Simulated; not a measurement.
AlNi (CsCl type, Pm-3m), r²SCAN in a plane-wave PAW code, all energies at zero smearing, with the estimated change up to a 700 eV cutoff added, with one set of potentials and settings (totals compare only within such a set). Cell of 2 atoms (1 Ni, 1 Al): -6387.057 eV.

| element | reference phase | E (eV/atom) |
|---|---|---|
| Ni | Fm-3m, 1 atoms in the cell, spin-polarised | -5845.2921 |
| Al | Fm-3m, 1 atoms in the cell | -540.4106 |

Formation energy per atom, worked out: (-6387.057 − 1×(-5845.2921) − 1×(-540.4106))/2 = -0.677 eV/atom (-65 kJ per mol of atoms), at 0 K, without zero-point energy or fitted corrections.

Measured, for comparison: ΔH_f (eV/atom) -0.64 [room temperature; 298 K; as given in Amanda Wang, Ryan Kingsbury, Matthew McDermott et al., Scientific Reports (2021), doi:10.1038/s41598-021-94550-5] against -0.68. The calculation is for a static lattice.

Symmetry was held in the r²SCAN relaxation. The workflow began spin-polarised and lost its moments. The references are the lowest solids computed at this level, not always the standard phases.

Potentials: the earlier of the program's two PAW sets. The files were generated under PBE; for other functionals the program regenerates the frozen cores, and for LDA and PBEsol the local potential too.
